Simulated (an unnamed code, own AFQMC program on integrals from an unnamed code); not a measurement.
# BSiC (quartet): quantum Monte Carlo beside coupled cluster, cc-pVDZ

How near does AFQMC come to the top of the ladder for BSiC (quartet)?

Computed with the unnamed code, Gaussian basis, and an in-house AFQMC program on its integrals; all values are calculated. Level: cc-pVDZ, frozen cores.

Plan: PBE (unrestricted); r2SCAN (unrestricted); PBE0 (unrestricted); B3LYP (unrestricted); wB97M-V (unrestricted); B2PLYP (unrestricted); CCSD(T) on UHF; CCSDT(Q) on UHF; CCSD(T) on UHF; Phaseless AFQMC, CISD trial on UHF.

**1. The system**

The geometry is a PBE0/def2-TZVP stationary point (not a proven minimum) of the parent state, kept for this charge and spin.

3 atoms, charge 0, spin multiplicity 4.

Atoms are counted from 1 here; the program's logs count them from 0.

Bond lengths: B1–C2 1.370 Å, C2–Si3 1.676 Å. Angles: B1–C2–Si3 180.0°.

**2. PBE (unrestricted)**

Contents of in.yaml:

```yaml
crystal:
  periodic: [false, false, false]
  atoms:
    - {symbol: B, position_ang: [0.000000, 0.000000, -1.472133]}
    - {symbol: C, position_ang: [0.000000, 0.000000, -0.102133]}
    - {symbol: Si, position_ang: [0.000000, 0.000000, 1.574267]}
basis:
  gaussian: {orbitals: cc-pVDZ}
magnetization: {spin_polarized: true, initial_magnetization: 3}
hamiltonian: {xc: {name: PBE}}
output: {orbitals: {seedname: orbitals}}
```

The run is started by

```console
dft run in.yaml --threads 1 --pin off --events-out ev --progress --plain --max-ram 1843MiB
```

Output:

```text
Functional definition: PBE
  name "PBE"
  cite "Perdew, Burke & Ernzerhof, Phys. Rev. Lett. 77, 3865 (1996) doi:10.1103/PhysRevLett.77.3865"
  parent pbe
  parameter kappa = 0.804
  parameter beta = 0.06672455060314922
  exchange = pbe_x(kappa = kappa, mu = beta*pi^2/3)
  correlation = pbe_c(beta = beta)
572 factors; their error is unknown
mean field evaluation 1: about -9559.4446 eV, gradient 5.2e1 eV
mean field evaluation 2: about -9449.7818 eV, gradient 1.1e2 eV
mean field evaluation 4: about -9552.6457 eV, gradient 4.1e1 eV
mean field evaluation 8: about -9576.4271 eV, gradient 3.7e0 eV
mean field evaluation 16: about -9576.5526 eV, gradient 2.4e-4 eV
mean field evaluation 32: about -9575.9574 eV, gradient 3.1e-4 eV
mean field evaluation 64: about -9576.2695 eV, gradient 4.0e-1 eV
mean field evaluation 96: about -9576.2218 eV, gradient 2.3e-2 eV
mean field -9576.55257603 eV, -351.9318159487 hartree, gradient 1.0e-5 eV, S^2 3.761282; 11 other end points of the search recorded, 0 dependent functions left out
reference -9576.55260685 eV, -351.9318170813 hartree; 14, 11 occupied and 32, 35 virtual orbitals, 572 factors
Total energy: -9576.55260685 eV, -351.9318170813 hartree
```

Run time: 7.5 s. Hardware: 1 thread of Arm Neoverse V1, shared host; peak memory 0.35 GiB.

From the report: ⟨S²⟩ of the determinant 3.761 (pure quartet: 3.75).

**3. r2SCAN (unrestricted)**

in.yaml, as its differences from that of step 2:

```diff
@@ -9,3 +9,2 @@
 magnetization: {spin_polarized: true, initial_magnetization: 3}
-hamiltonian: {xc: {name: PBE}}
-output: {orbitals: {seedname: orbitals}}
+hamiltonian: {xc: {name: r2SCAN}}
```

Same command.

Output:

```text
Functional definition: r2SCAN
  name "r2SCAN"
  cite "Furness, Kaplan, Ning, Perdew & Sun, J. Phys. Chem. Lett. 11, 8208 (2020) doi:10.1021/acs.jpclett.0c02405"
  cite "Furness, Kaplan, Ning, Perdew & Sun, J. Phys. Chem. Lett. 11, 9248 (2020) doi:10.1021/acs.jpclett.0c03077"
  parent r2scan
  parameter k0 = 0.174
  parameter k1 = 0.065
  parameter a1 = 4.9479
  exchange = r2scan_x(k0 = k0, k1 = k1, a1 = a1)
  correlation = r2scan_c
572 factors; their error is unknown
mean field evaluation 1: about -9566.9967 eV, gradient 4.8e1 eV
mean field evaluation 2: about -9478.9847 eV, gradient 9.6e1 eV
mean field evaluation 4: about -9573.7626 eV, gradient 2.7e1 eV
mean field evaluation 8: about -9581.4257 eV, gradient 1.1e-1 eV
mean field evaluation 16: about -9581.4068 eV, gradient 4.0e-4 eV
mean field evaluation 32: about -9578.7935 eV, gradient 1.4e1 eV
mean field evaluation 64: about -9581.0277 eV, gradient 7.8e-1 eV
mean field evaluation 96: about -9581.0358 eV, gradient 6.1e-2 eV
mean field -9581.40684712 eV, -352.1102071207 hartree, gradient 1.2e-5 eV, S^2 3.769684; 14 other end points of the search recorded, 0 dependent functions left out
reference -9581.40685701 eV, -352.1102074841 hartree; 14, 11 occupied and 32, 35 virtual orbitals, 572 factors
Total energy: -9581.40685701 eV, -352.1102074841 hartree
```

Wall time 19 s (1 thread of Arm Neoverse V1, shared host); peak memory 0.35 GiB.

From the report: ⟨S²⟩ of the determinant 3.770 (pure quartet: 3.75).

**4. PBE0 (unrestricted)**

in.yaml, as its differences from that of step 3:

```diff
@@ -9,2 +9,3 @@
 magnetization: {spin_polarized: true, initial_magnetization: 3}
-hamiltonian: {xc: {name: r2SCAN}}
+hamiltonian: {xc: {name: PBE0}}
+output: {orbitals: {seedname: orbitals}}
```

The command is unchanged.

Output:

```text
Functional definition: PBE0
  name "PBE0"
  cite "Adamo & Barone, J. Chem. Phys. 110, 6158 (1999) doi:10.1063/1.478522"
  cite "Perdew, Burke & Ernzerhof, Phys. Rev. Lett. 77, 3865 (1996) doi:10.1103/PhysRevLett.77.3865"
  parent pbe
  parameter a = 0.25
  parameter kappa = 0.804
  parameter beta = 0.06672455060314922
  exchange = (1 - a)*pbe_x(kappa = kappa, mu = beta*pi^2/3) + a*exact_x
  correlation = pbe_c(beta = beta)
453 factors; integrals over basis functions are off by at most 8.6e-4 eV
mean field evaluation 1: about -9565.6932 eV, gradient 4.3e1 eV
mean field evaluation 2: about -9523.0735 eV, gradient 7.6e1 eV
mean field evaluation 4: about -9573.1330 eV, gradient 2.1e1 eV
mean field evaluation 8: about -9577.3879 eV, gradient 1.6e-1 eV
mean field evaluation 16: about -9577.4653 eV, gradient 8.2e-4 eV
mean field evaluation 32: about -9576.7143 eV, gradient 2.9e-1 eV
mean field evaluation 64: about -9577.2094 eV, gradient 3.9e-1 eV
mean field -9577.46532247 eV, -351.9653587618 hartree, gradient 5.1e-6 eV, S^2 3.763919; 8 other end points of the search recorded, 0 dependent functions left out
reference -9577.46534572 eV, -351.9653596159 hartree; 14, 11 occupied and 32, 35 virtual orbitals, 453 factors
Total energy: -9577.46534572 eV, -351.9653596159 hartree
```

It took 6.5 s on 1 thread of Arm Neoverse V1, shared host; peak memory 0.35 GiB.

From the report: ⟨S²⟩ of the determinant 3.764 (pure quartet: 3.75).

**5. B3LYP (unrestricted)**

in.yaml, as its differences from that of step 4:

```diff
@@ -9,3 +9,2 @@
 magnetization: {spin_polarized: true, initial_magnetization: 3}
-hamiltonian: {xc: {name: PBE0}}
-output: {orbitals: {seedname: orbitals}}
+hamiltonian: {xc: {name: B3LYP}}
```

Same command.

Output:

```text
Functional definition: B3LYP
  name "B3LYP"
  cite "Stephens, Devlin, Chabalowski & Frisch, J. Phys. Chem. 98, 11623 (1994) doi:10.1021/j100096a001"
  cite "Becke, Phys. Rev. A 38, 3098 (1988) doi:10.1103/PhysRevA.38.3098"
  cite "Lee, Yang & Parr, Phys. Rev. B 37, 785 (1988) doi:10.1103/PhysRevB.37.785"
  cite "Vosko, Wilk & Nusair, Can. J. Phys. 58, 1200 (1980) doi:10.1139/p80-159"
  parameter a0 = 0.2
  parameter ax = 0.72
  parameter ac = 0.81
  exchange = (1 - a0 - ax)*slater_x + ax*b88_x + a0*exact_x
  correlation = (1 - ac)*vwn_rpa_c + ac*lyp_c
453 factors; integrals over basis functions are off by at most 8.6e-4 eV
mean field evaluation 1: about -9569.9384 eV, gradient 4.6e1 eV
mean field evaluation 2: about -9496.3564 eV, gradient 9.2e1 eV
mean field evaluation 4: about -9578.8737 eV, gradient 2.2e1 eV
mean field evaluation 8: about -9583.5333 eV, gradient 7.0e-2 eV
mean field evaluation 16: about -9583.5950 eV, gradient 3.6e-4 eV
mean field evaluation 32: about -9582.7672 eV, gradient 1.5e-3 eV
mean field evaluation 64: about -9583.5345 eV, gradient 2.4e0 eV
mean field -9583.59497508 eV, -352.1906193402 hartree, gradient 7.8e-6 eV, S^2 3.758579; 8 other end points of the search recorded, 0 dependent functions left out
reference -9583.59517127 eV, -352.1906265500 hartree; 14, 11 occupied and 32, 35 virtual orbitals, 453 factors
Total energy: -9583.59517127 eV, -352.1906265500 hartree
```

Wall time 4.6 s (1 thread of Arm Neoverse V1, shared host); peak memory 0.35 GiB.

From the report: ⟨S²⟩ of the determinant 3.759 (pure quartet: 3.75).

**6. wB97M-V (unrestricted)**

in.yaml, as its differences from that of step 5:

```diff
@@ -9,2 +9,3 @@
 magnetization: {spin_polarized: true, initial_magnetization: 3}
-hamiltonian: {xc: {name: B3LYP}}
+hamiltonian: {xc: {name: wB97M-V}}
+output: {orbitals: {seedname: orbitals}}
```

The command is unchanged.

Output:

```text
Functional definition: wB97M-V
  name "wB97M-V"
  cite "Mardirossian & Head-Gordon, J. Chem. Phys. 144, 214110 (2016) doi:10.1063/1.4952647"
  cite "Becke, J. Chem. Phys. 107, 8554 (1997) doi:10.1063/1.475007"
  cite "Vydrov & Van Voorhis, J. Chem. Phys. 133, 244103 (2010) doi:10.1063/1.3521275"
  # Of w^i u^j: cxij and so on, Table III.
  parameter omega = 0.3/bohr
  parameter cx = 0.15
  parameter cx01 = 1.007
  parameter cx10 = 0.259
  parameter css00 = 0.443
  parameter css04 = -1.437
  parameter css10 = -4.535
  parameter css20 = -3.390
  parameter css43 = 4.278
  parameter cos00 = 1.000
  parameter cos10 = 1.358
  parameter cos20 = 2.924
  parameter cos21 = -8.812
  parameter cos60 = -1.390
  parameter cos61 = 9.142
  parameter b = 6.0
  parameter c = 0.01
  gx(w, u) = 1 - cx + cx01*u + cx10*w
  gss(w, u) = css00 + css04*u^4 + css10*w + css20*w^2 + css43*w^4*u^3
  gos(w, u) = cos00 + cos10*w + (cos20 + cos21*u)*w^2 + (cos60 + cos61*u)*w^6
  exchange = spin_sum(e_x_unif_sr(omega)*gx(b97_w, b97_u_x)) + cx*exact_x_sr(omega) + exact_x_lr(omega)
  correlation = spin_sum(e_c_pw_mod_same_spin*gss(b97_w, b97_u_same))
      + integral(e_c_pw_mod_opposite_spin*gos(b97_w_opposite, b97_u_opposite)) + vv10(b, c)
453 factors; integrals over basis functions are off by at most 8.6e-4 eV
148 factors; integrals over basis functions are off by at most 1.6e-5 eV
mean field evaluation 1: about -9574.1288 eV, gradient 3.4e1 eV
mean field evaluation 2: about -9567.3948 eV, gradient 4.5e1 eV
mean field evaluation 4: about -9580.7497 eV, gradient 2.4e0 eV
mean field evaluation 8: about -9580.8585 eV, gradient 9.1e-2 eV
mean field evaluation 16: about -9580.8588 eV, gradient 1.9e-3 eV
mean field evaluation 32: about -9581.1952 eV, gradient 1.9e0 eV
mean field -9581.79877250 eV, -352.1246101129 hartree, gradient 1.4e-5 eV, S^2 3.759671; 4 other end points of the search recorded, 0 dependent functions left out
reference -9581.79880347 eV, -352.1246112511 hartree; 14, 11 occupied and 32, 35 virtual orbitals, 453 factors
Total energy: -9581.79880347 eV, -352.1246112511 hartree
```

Run time: 17 s. Hardware: 1 thread of Arm Neoverse V1, shared host; peak memory 0.35 GiB.

From the report: ⟨S²⟩ of the determinant 3.760 (pure quartet: 3.75).

**7. B2PLYP (unrestricted)**

in.yaml, as its differences from that of step 6:

```diff
@@ -9,3 +9,3 @@
 magnetization: {spin_polarized: true, initial_magnetization: 3}
-hamiltonian: {xc: {name: wB97M-V}}
-output: {orbitals: {seedname: orbitals}}
+hamiltonian: {xc: {name: B2PLYP}}
+correlation: {electrons: outside_noble_gas}
```

Same command.

Output:

```text
Functional definition: B2PLYP
  name "B2PLYP"
  cite "Grimme, J. Chem. Phys. 124, 034108 (2006) doi:10.1063/1.2148954"
  cite "Becke, Phys. Rev. A 38, 3098 (1988) doi:10.1103/PhysRevA.38.3098"
  cite "Lee, Yang & Parr, Phys. Rev. B 37, 785 (1988) doi:10.1103/PhysRevB.37.785"
  parameter a = 0.53
  parameter c = 0.27
  exchange = (1 - a)*b88_x + a*exact_x
  correlation = (1 - c)*lyp_c + c*(mp2_os + mp2_ss)
453 factors; integrals over basis functions are off by at most 8.6e-4 eV
mean field evaluation 1: about -9567.0576 eV, gradient 3.5e1 eV
mean field evaluation 2: about -9567.2543 eV, gradient 3.5e1 eV
mean field evaluation 4: about -9573.5090 eV, gradient 1.1e1 eV
mean field evaluation 8: about -9574.7403 eV, gradient 4.7e-1 eV
mean field evaluation 16: about -9574.7483 eV, gradient 7.9e-3 eV
mean field evaluation 32: about -9574.7483 eV, gradient 6.5e-6 eV
mean field evaluation 64: about -9575.7450 eV, gradient 4.3e-1 eV
mean field evaluation 96: about -9569.3376 eV, gradient 2.0e1 eV
mean field evaluation 128: about -9575.4964 eV, gradient 2.8e-1 eV
mean field -9575.75484386 eV, -351.9024998322 hartree, gradient 1.6e-6 eV, S^2 3.764225; 8 other end points of the search recorded, 0 dependent functions left out
7 core orbitals not correlated: weight in the atoms' cores, before any rotation towards them, 1.000 or more for the frozen orbitals, at most 0.000 for the correlated occupied ones
reference -9575.75496802 eV, -351.9025043949 hartree; 7, 4 occupied and 32, 35 virtual orbitals, 453 factors
second order -7.19545303 eV of doubles, -0.00000000 eV of singles
Total energy: -9577.69774034 eV, -351.9738999607 hartree
```

Wall time 9 s (1 thread of Arm Neoverse V1, shared host); peak memory 0.35 GiB.

From the report: ⟨S²⟩ of the determinant 3.764 (pure quartet: 3.75).

**8. CCSD(T) on UHF**

in.yaml, as its differences from that of step 7:

```diff
@@ -9,3 +9,2 @@
 magnetization: {spin_polarized: true, initial_magnetization: 3}
-hamiltonian: {xc: {name: B2PLYP}}
-correlation: {electrons: outside_noble_gas}
+correlation: {method: ccsd_t, electrons: outside_noble_gas, hamiltonian_folder: ham}
```

The command is unchanged.

Output:

```text
Functional definition: HF
  name "HF"
  cite "Fock, Z. Phys. 61, 126 (1930) doi:10.1007/BF01340294"
  parent pbe
  exchange = exact_x
  correlation = 0
453 factors; integrals over basis functions are off by at most 8.6e-4 eV
mean field evaluation 1: about -9555.5043 eV, gradient 1.3e1 eV
mean field evaluation 2: about -9555.5086 eV, gradient 1.3e1 eV
mean field evaluation 4: about -9557.6516 eV, gradient 3.7e0 eV
mean field evaluation 8: about -9558.1902 eV, gradient 3.2e-1 eV
mean field evaluation 16: about -9558.2270 eV, gradient 3.6e-1 eV
mean field evaluation 32: about -9558.3124 eV, gradient 6.8e-1 eV
mean field evaluation 64: about -9558.1959 eV, gradient 2.0e-5 eV
mean field evaluation 96: about -9556.2946 eV, gradient 5.6e-6 eV
mean field evaluation 128: about -9557.5091 eV, gradient 1.9e-1 eV
mean field evaluation 160: about -9557.0538 eV, gradient 5.4e0 eV
mean field evaluation 192: about -9555.2872 eV, gradient 6.0e0 eV
mean field evaluation 224: about -9558.3886 eV, gradient 2.5e-4 eV
mean field evaluation 256: about -9557.4174 eV, gradient 4.8e-1 eV
mean field evaluation 288: about -9557.3275 eV, gradient 4.0e-1 eV
mean field evaluation 320: about -9557.5118 eV, gradient 4.5e-2 eV
mean field evaluation 352: about -9556.2906 eV, gradient 3.8e-1 eV
mean field evaluation 384: about -9554.1964 eV, gradient 1.2e-1 eV
mean field evaluation 416: about -9557.3361 eV, gradient 4.1e-1 eV
mean field evaluation 448: about -9557.3544 eV, gradient 9.6e-1 eV
mean field evaluation 480: about -9557.3059 eV, gradient 3.9e-1 eV
mean field evaluation 512: about -9553.7631 eV, gradient 1.8e1 eV
mean field evaluation 544: about -9554.4904 eV, gradient 9.0e-3 eV
mean field evaluation 576: about -9558.3887 eV, gradient 1.1e-1 eV
mean field evaluation 608: about -9558.1924 eV, gradient 3.2e-1 eV
mean field evaluation 640: about -9556.5461 eV, gradient 4.8e0 eV
mean field evaluation 672: about -9554.1861 eV, gradient 6.1e0 eV
mean field evaluation 704: about -9558.3853 eV, gradient 2.7e-1 eV
mean field evaluation 736: about -9558.3886 eV, gradient 8.5e-3 eV
mean field evaluation 768: about -9557.1807 eV, gradient 8.7e-1 eV
mean field evaluation 800: about -9557.1907 eV, gradient 1.4e0 eV
mean field evaluation 832: about -9557.3555 eV, gradient 4.4e-1 eV
mean field evaluation 864: about -9557.3761 eV, gradient 2.1e0 eV
mean field evaluation 896: about -9553.9919 eV, gradient 4.7e-2 eV
mean field evaluation 928: about -9558.3886 eV, gradient 2.0e-3 eV
mean field evaluation 960: about -9558.1959 eV, gradient 4.6e-3 eV
mean field evaluation 992: about -9557.1779 eV, gradient 8.9e-1 eV
mean field -9558.38861885 eV, -351.2643028341 hartree, gradient 1.0e-6 eV, S^2 3.785991; 17 other end points of the search recorded, 0 dependent functions left out
determinant -9558.38861885 eV, -351.2643028341 hartree, with singles and doubles -9564.81090695 eV, -351.5003175688 hartree
determinant -9558.19589420 eV, -351.2572203341 hartree, with singles and doubles -9564.57377163 eV, -351.4916030064 hartree
determinant -9557.51201037 eV, -351.2320880669 hartree, with singles and doubles -9564.02577282 eV, -351.4714644217 hartree
determinant -9556.29456949 eV, -351.1873479396 hartree, with singles and doubles -9562.51853378 eV, -351.4160744086 hartree
determinant -9558.38861885 eV, -351.2643028341 hartree, with singles and doubles -9564.81491757 eV, -351.5004649562 hartree
determinant -9558.19589420 eV, -351.2572203341 hartree, with singles and doubles -9564.57804822 eV, -351.4917601682 hartree
7 core orbitals not correlated: weight in the atoms' cores, before any rotation towards them, 1.000 or more for the frozen orbitals, at most 0.000 for the correlated occupied ones
reference -9558.38861885 eV, -351.2643028341 hartree; 7, 4 occupied and 32, 35 virtual orbitals, 453 factors
second order -5.49004837 eV of doubles, -0.00000000 eV of singles
cycle   1  -6.42629780 eV  change    9.2e-7 eV  update   2.8e-6
perturbative correction -0.29950570 eV, -0.0110066315 hartree
Total energy: -9565.11442234 eV, -351.5114715537 hartree
```

It took 11 s on 1 thread of Arm Neoverse V1, shared host; peak memory 0.35 GiB.

From the report: ⟨S²⟩ of the determinant 3.786 (pure quartet: 3.75); correlation -6.7258 eV; T1 0.027; largest double amplitude 0.07.

This run also writes the integrals to the folder ham.

(Continued in part 2 of 2.)
